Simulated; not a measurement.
# AlH3+ (doublet): PBE, BLYP, r2SCAN, B97M-V, PBE0, B3LYP, wB97M-V, B2PLYP over vertical spin and charge gaps, def2-QZVPP

How well do these functionals follow the top wave-function level for AlH3+ (doublet) over vertical spin and charge gaps?

The runs use an electronic-structure code, Gaussian basis; def2-QZVPP, all electrons in the functionals, frozen cores in the correlation of double hybrids and RPA.

The runs, in order: PBE, BLYP, r2SCAN, B97M-V, PBE0, B3LYP, wB97M-V, B2PLYP, at charge 1, doublet; charge 0, singlet; charge 0, triplet; charge 1, quartet.

2 further runs of the same task are left out: 2 set aside as unsound or not needed.

### 1 What is computed

The geometry is a PBE0/def2-TZVP stationary point (not a proven minimum).

4 atoms, charge 1, spin multiplicity 2.

Atoms are counted from 1 here; the program's logs count them from 0.

Bond lengths: Al1–H2 1.560 Å, Al1–H3 1.560 Å. Angles: H2–Al1–H3 167.6°.

No dispersion term is added; B97M-V, wB97M-V hold VV10 nonlocal correlation. B3LYP takes the VWN-RPA correlation.

The geometry shown and the zero of energy belong to the point charge 1, doublet. The yardstick, UCCSD(T), and other wave-function levels (R restricted, U unrestricted, valence and pair active spaces) come from earlier runs.

### 2 PBE, charge 1, doublet

in.yaml

```yaml
crystal:
  periodic: [false, false, false]
  atoms:
    - {symbol: Al, position_ang: [0.000000, 0.057143, 0.000000]}
    - {symbol: H, position_ang: [0.000000, 0.226182, -1.551199]}
    - {symbol: H, position_ang: [0.000000, 0.226189, 1.551197]}
    - {symbol: H, position_ang: [0.000000, -1.982029, 0.000004]}
basis:
  gaussian: {orbitals: "def2-QZVPP.json"}
total_charge: 1
magnetization: {spin_polarized: true, initial_magnetization: 1}
hamiltonian: {xc: {name: PBE}}
output: {orbitals: {seedname: orbitals}}
```

Run with:

```bash
> dft run in.yaml --threads 1 --pin off --events-out ev --progress --plain --max-ram 2393MiB
```

Log:

```text
Functional definition: PBE
  name "PBE"
  cite "Perdew, Burke & Ernzerhof, Phys. Rev. Lett. 77, 3865 (1996) doi:10.1103/PhysRevLett.77.3865"
  parent pbe
  parameter kappa = 0.804
  parameter beta = 0.06672455060314922
  exchange = pbe_x(kappa = kappa, mu = beta*pi^2/3)
  correlation = pbe_c(beta = beta)
544 factors; their error is unknown
mean field evaluation 1: about -6629.4918 eV, gradient 1.2e1 eV
mean field evaluation 2: about -6630.2713 eV, gradient 7.2e0 eV
mean field evaluation 4: about -6630.8554 eV, gradient 2.5e-1 eV
mean field evaluation 8: about -6630.8514 eV, gradient 2.5e-3 eV
mean field -6630.85138469 eV, -243.6792938350 hartree, gradient 5.6e-5 eV, S^2 0.752486; 0 other end points of the search recorded, 0 dependent functions left out
reference -6630.85142691 eV, -243.6792953862 hartree; 8, 7 occupied and 152, 153 virtual orbitals, 544 factors
Total energy: -6630.85142691 eV, -243.6792953862 hartree
```

Run time: 2.9 s. Hardware: 1 thread of Arm Neoverse V1, shared host.

From the report: ⟨S²⟩ of the determinant 0.752 (pure doublet: 0.75).

### 3 PBE, charge 0, singlet

in.yaml, as its differences from that of step 2:

```diff
@@ -9,4 +9,2 @@
   gaussian: {orbitals: "def2-QZVPP.json"}
-total_charge: 1
-magnetization: {spin_polarized: true, initial_magnetization: 1}
 hamiltonian: {xc: {name: PBE}}
```

Same command.

Log (excerpt; [...] marks lines left out):

```text
Functional definition: PBE
  name "PBE"
  cite "Perdew, Burke & Ernzerhof, Phys. Rev. Lett. 77, 3865 (1996) doi:10.1103/PhysRevLett.77.3865"
  parent pbe
[...]
544 factors; their error is unknown
[...]
mean field -6639.81902112 eV, -244.0088483953 hartree, gradient 7.6e-5 eV, S^2 0.000000; 0 other end points of the search recorded, 0 dependent functions left out
reference -6639.81907207 eV, -244.0088502676 hartree; 8, 8 occupied and 152, 152 virtual orbitals, 544 factors
Total energy: -6639.81907207 eV, -244.0088502676 hartree
```

It took 1.5 s on 1 thread of Arm Neoverse V1, shared host.

From charge 1, doublet: -865.2 kJ/mol.

### 4 PBE, charge 0, triplet

in.yaml, as its differences from that of step 3:

```diff
@@ -9,2 +9,3 @@
   gaussian: {orbitals: "def2-QZVPP.json"}
+magnetization: {spin_polarized: true, initial_magnetization: 2}
 hamiltonian: {xc: {name: PBE}}
```

Launched as before.

Log (excerpt; [...] marks lines left out):

```text
Functional definition: PBE
  name "PBE"
  cite "Perdew, Burke & Ernzerhof, Phys. Rev. Lett. 77, 3865 (1996) doi:10.1103/PhysRevLett.77.3865"
  parent pbe
[...]
544 factors; their error is unknown
[...]
mean field -6637.06138748 eV, -243.9075072281 hartree, gradient 2.3e-5 eV, S^2 2.004629; 3 other end points of the search recorded, 0 dependent functions left out
reference -6637.06144544 eV, -243.9075093580 hartree; 9, 7 occupied and 151, 153 virtual orbitals, 544 factors
Total energy: -6637.06144544 eV, -243.9075093580 hartree
```

Run time: 6 s. Hardware: 1 thread of Arm Neoverse V1, shared host.

From the report: ⟨S²⟩ of the determinant 2.005 (pure triplet: 2.00).

From charge 1, doublet: -599.2 kJ/mol.

### 5 PBE, charge 1, quartet

in.yaml, as its differences from that of step 4:

```diff
@@ -9,3 +9,4 @@
   gaussian: {orbitals: "def2-QZVPP.json"}
-magnetization: {spin_polarized: true, initial_magnetization: 2}
+total_charge: 1
+magnetization: {spin_polarized: true, initial_magnetization: 3}
 hamiltonian: {xc: {name: PBE}}
```

Same command.

Log (excerpt; [...] marks lines left out):

```text
Functional definition: PBE
  name "PBE"
  cite "Perdew, Burke & Ernzerhof, Phys. Rev. Lett. 77, 3865 (1996) doi:10.1103/PhysRevLett.77.3865"
  parent pbe
[...]
544 factors; their error is unknown
[...]
mean field -6625.62446948 eV, -243.4872082440 hartree, gradient 2.7e-5 eV, S^2 3.756239; 3 other end points of the search recorded, 0 dependent functions left out
reference -6625.62452761 eV, -243.4872103802 hartree; 9, 6 occupied and 151, 154 virtual orbitals, 544 factors
Total energy: -6625.62452761 eV, -243.4872103802 hartree
```

Run time: 6 s. Hardware: 1 thread of Arm Neoverse V1, shared host.

From the report: ⟨S²⟩ of the determinant 3.756 (pure quartet: 3.75).

From charge 1, doublet: +504.3 kJ/mol.

### 6 BLYP, charge 1, doublet

in.yaml, as its differences from that of step 5:

```diff
@@ -10,4 +10,3 @@
 total_charge: 1
-magnetization: {spin_polarized: true, initial_magnetization: 3}
-hamiltonian: {xc: {name: PBE}}
-output: {orbitals: {seedname: orbitals}}
+magnetization: {spin_polarized: true, initial_magnetization: 1}
+hamiltonian: {xc: {name: BLYP}}
```

The command is unchanged.

Log (excerpt; [...] marks lines left out):

```text
Functional definition: BLYP
  name "BLYP"
  cite "Becke, Phys. Rev. A 38, 3098 (1988) doi:10.1103/PhysRevA.38.3098"
  cite "Lee, Yang & Parr, Phys. Rev. B 37, 785 (1988) doi:10.1103/PhysRevB.37.785"
[...]
544 factors; their error is unknown
[...]
mean field -6634.88981178 eV, -243.8277032931 hartree, gradient 4.9e-5 eV, S^2 0.752576; 0 other end points of the search recorded, 0 dependent functions left out
reference -6634.89010871 eV, -243.8277142052 hartree; 8, 7 occupied and 152, 153 virtual orbitals, 544 factors
Total energy: -6634.89010871 eV, -243.8277142052 hartree
```

Run time: 3.2 s. Hardware: 1 thread of Arm Neoverse V1, shared host.

From the report: ⟨S²⟩ of the determinant 0.753 (pure doublet: 0.75).

### 7 BLYP, charge 0, singlet

in.yaml, as its differences from that of step 6:

```diff
@@ -9,4 +9,2 @@
   gaussian: {orbitals: "def2-QZVPP.json"}
-total_charge: 1
-magnetization: {spin_polarized: true, initial_magnetization: 1}
 hamiltonian: {xc: {name: BLYP}}
```

The command is unchanged.

Log (excerpt; [...] marks lines left out):

```text
Functional definition: BLYP
  name "BLYP"
  cite "Becke, Phys. Rev. A 38, 3098 (1988) doi:10.1103/PhysRevA.38.3098"
  cite "Lee, Yang & Parr, Phys. Rev. B 37, 785 (1988) doi:10.1103/PhysRevB.37.785"
[...]
544 factors; their error is unknown
[...]
mean field -6643.83148538 eV, -244.1563037371 hartree, gradient 7.6e-5 eV, S^2 0.000000; 0 other end points of the search recorded, 0 dependent functions left out
reference -6643.83181331 eV, -244.1563157882 hartree; 8, 8 occupied and 152, 152 virtual orbitals, 544 factors
Total energy: -6643.83181331 eV, -244.1563157882 hartree
```

Wall time 1.7 s (1 thread of Arm Neoverse V1, shared host).

From charge 1, doublet: -862.7 kJ/mol.

### 8 BLYP, charge 0, triplet

in.yaml, as its differences from that of step 7:

```diff
@@ -9,2 +9,3 @@
   gaussian: {orbitals: "def2-QZVPP.json"}
+magnetization: {spin_polarized: true, initial_magnetization: 2}
 hamiltonian: {xc: {name: BLYP}}
```

The command is unchanged.

Log (excerpt; [...] marks lines left out):

```text
Functional definition: BLYP
  name "BLYP"
  cite "Becke, Phys. Rev. A 38, 3098 (1988) doi:10.1103/PhysRevA.38.3098"
  cite "Lee, Yang & Parr, Phys. Rev. B 37, 785 (1988) doi:10.1103/PhysRevB.37.785"
[...]
544 factors; their error is unknown
[...]
mean field -6640.87392301 eV, -244.0476153247 hartree, gradient 1.4e-5 eV, S^2 2.003293; 9 other end points of the search recorded, 0 dependent functions left out
reference -6640.87424300 eV, -244.0476270839 hartree; 9, 7 occupied and 151, 153 virtual orbitals, 544 factors
Total energy: -6640.87424300 eV, -244.0476270839 hartree
```

It took 15 s on 1 thread of Arm Neoverse V1, shared host; peak memory 0.26 GiB.

From the report: ⟨S²⟩ of the determinant 2.003 (pure triplet: 2.00).

From charge 1, doublet: -577.4 kJ/mol.

### 9 BLYP, charge 1, quartet

in.yaml, as its differences from that of step 8:

```diff
@@ -9,3 +9,4 @@
   gaussian: {orbitals: "def2-QZVPP.json"}
-magnetization: {spin_polarized: true, initial_magnetization: 2}
+total_charge: 1
+magnetization: {spin_polarized: true, initial_magnetization: 3}
 hamiltonian: {xc: {name: BLYP}}
```

Same command.

Log (excerpt; [...] marks lines left out):

```text
Functional definition: BLYP
  name "BLYP"
  cite "Becke, Phys. Rev. A 38, 3098 (1988) doi:10.1103/PhysRevA.38.3098"
  cite "Lee, Yang & Parr, Phys. Rev. B 37, 785 (1988) doi:10.1103/PhysRevB.37.785"
[...]
544 factors; their error is unknown
[...]
mean field -6629.48414529 eV, -243.6290487136 hartree, gradient 1.9e-5 eV, S^2 3.758009; 4 other end points of the search recorded, 0 dependent functions left out
reference -6629.48446221 eV, -243.6290603604 hartree; 9, 6 occupied and 151, 154 virtual orbitals, 544 factors
Total energy: -6629.48446221 eV, -243.6290603604 hartree
```

It took 9 s on 1 thread of Arm Neoverse V1, shared host.

From the report: ⟨S²⟩ of the determinant 3.758 (pure quartet: 3.75).

From charge 1, doublet: +521.6 kJ/mol.

### 10 r2SCAN, charge 1, doublet

in.yaml, as its differences from that of step 9:

```diff
@@ -10,3 +10,3 @@
 total_charge: 1
-magnetization: {spin_polarized: true, initial_magnetization: 3}
-hamiltonian: {xc: {name: BLYP}}
+magnetization: {spin_polarized: true, initial_magnetization: 1}
+hamiltonian: {xc: {name: r2SCAN}}
```

The command is unchanged.

Log (excerpt; [...] marks lines left out):

```text
Functional definition: r2SCAN
  name "r2SCAN"
  cite "Furness, Kaplan, Ning, Perdew & Sun, J. Phys. Chem. Lett. 11, 8208 (2020) doi:10.1021/acs.jpclett.0c02405"
  cite "Furness, Kaplan, Ning, Perdew & Sun, J. Phys. Chem. Lett. 11, 9248 (2020) doi:10.1021/acs.jpclett.0c03077"
  parent r2scan
[...]
544 factors; their error is unknown
[...]
mean field -6633.95463080 eV, -243.7933360260 hartree, gradient 1.5e-5 eV, S^2 0.754709; 0 other end points of the search recorded, 0 dependent functions left out
reference -6633.95464574 eV, -243.7933365750 hartree; 8, 7 occupied and 152, 153 virtual orbitals, 544 factors
Total energy: -6633.95464574 eV, -243.7933365750 hartree
```

It took 6 s on 1 thread of Arm Neoverse V1, shared host.

From the report: ⟨S²⟩ of the determinant 0.755 (pure doublet: 0.75).

### 11 r2SCAN, charge 0, singlet

in.yaml, as its differences from that of step 10:

```diff
@@ -9,4 +9,2 @@
   gaussian: {orbitals: "def2-QZVPP.json"}
-total_charge: 1
-magnetization: {spin_polarized: true, initial_magnetization: 1}
 hamiltonian: {xc: {name: r2SCAN}}
```

Same command.

Log (excerpt; [...] marks lines left out):

```text
Functional definition: r2SCAN
  name "r2SCAN"
  cite "Furness, Kaplan, Ning, Perdew & Sun, J. Phys. Chem. Lett. 11, 8208 (2020) doi:10.1021/acs.jpclett.0c02405"
  cite "Furness, Kaplan, Ning, Perdew & Sun, J. Phys. Chem. Lett. 11, 9248 (2020) doi:10.1021/acs.jpclett.0c03077"
  parent r2scan
[...]
544 factors; their error is unknown
[...]
mean field -6642.89382305 eV, -244.1218452820 hartree, gradient 2.0e-5 eV, S^2 0.000000; 0 other end points of the search recorded, 0 dependent functions left out
reference -6642.89383988 eV, -244.1218459002 hartree; 8, 8 occupied and 152, 152 virtual orbitals, 544 factors
Total energy: -6642.89383988 eV, -244.1218459002 hartree
```

Wall time 2.9 s (1 thread of Arm Neoverse V1, shared host).

From charge 1, doublet: -862.5 kJ/mol.

### 12 r2SCAN, charge 0, triplet

in.yaml, as its differences from that of step 11:

```diff
@@ -9,2 +9,3 @@
   gaussian: {orbitals: "def2-QZVPP.json"}
+magnetization: {spin_polarized: true, initial_magnetization: 2}
 hamiltonian: {xc: {name: r2SCAN}}
```

Launched as before.

Log (excerpt; [...] marks lines left out):

```text
Functional definition: r2SCAN
  name "r2SCAN"
  cite "Furness, Kaplan, Ning, Perdew & Sun, J. Phys. Chem. Lett. 11, 8208 (2020) doi:10.1021/acs.jpclett.0c02405"
  cite "Furness, Kaplan, Ning, Perdew & Sun, J. Phys. Chem. Lett. 11, 9248 (2020) doi:10.1021/acs.jpclett.0c03077"
  parent r2scan
[...]
544 factors; their error is unknown
[...]
mean field -6640.21230507 eV, -244.0233013136 hartree, gradient 2.5e-5 eV, S^2 2.009904; 3 other end points of the search recorded, 0 dependent functions left out
reference -6640.21233200 eV, -244.0233023035 hartree; 9, 7 occupied and 151, 153 virtual orbitals, 544 factors
Total energy: -6640.21233200 eV, -244.0233023035 hartree
```

Run time: 12 s. Hardware: 1 thread of Arm Neoverse V1, shared host; peak memory 0.25 GiB.

From the report: ⟨S²⟩ of the determinant 2.010 (pure triplet: 2.00).

From charge 1, doublet: -603.8 kJ/mol.

### 13 r2SCAN, charge 1, quartet

in.yaml, as its differences from that of step 12:

```diff
@@ -9,3 +9,4 @@
   gaussian: {orbitals: "def2-QZVPP.json"}
-magnetization: {spin_polarized: true, initial_magnetization: 2}
+total_charge: 1
+magnetization: {spin_polarized: true, initial_magnetization: 3}
 hamiltonian: {xc: {name: r2SCAN}}
```

The command is unchanged.

Log (excerpt; [...] marks lines left out):

```text
Functional definition: r2SCAN
  name "r2SCAN"
  cite "Furness, Kaplan, Ning, Perdew & Sun, J. Phys. Chem. Lett. 11, 8208 (2020) doi:10.1021/acs.jpclett.0c02405"
  cite "Furness, Kaplan, Ning, Perdew & Sun, J. Phys. Chem. Lett. 11, 9248 (2020) doi:10.1021/acs.jpclett.0c03077"
  parent r2scan
[...]
544 factors; their error is unknown
[...]
mean field -6628.66917665 eV, -243.5990991685 hartree, gradient 2.6e-5 eV, S^2 3.761745; 5 other end points of the search recorded, 0 dependent functions left out
reference -6628.66919838 eV, -243.5990999672 hartree; 9, 6 occupied and 151, 154 virtual orbitals, 544 factors
Total energy: -6628.66919838 eV, -243.5990999672 hartree
```

It took 14 s on 1 thread of Arm Neoverse V1, shared host; peak memory 0.25 GiB.

From the report: ⟨S²⟩ of the determinant 3.762 (pure quartet: 3.75).

From charge 1, doublet: +510.0 kJ/mol.

(Part 1 of 3 ends here.)
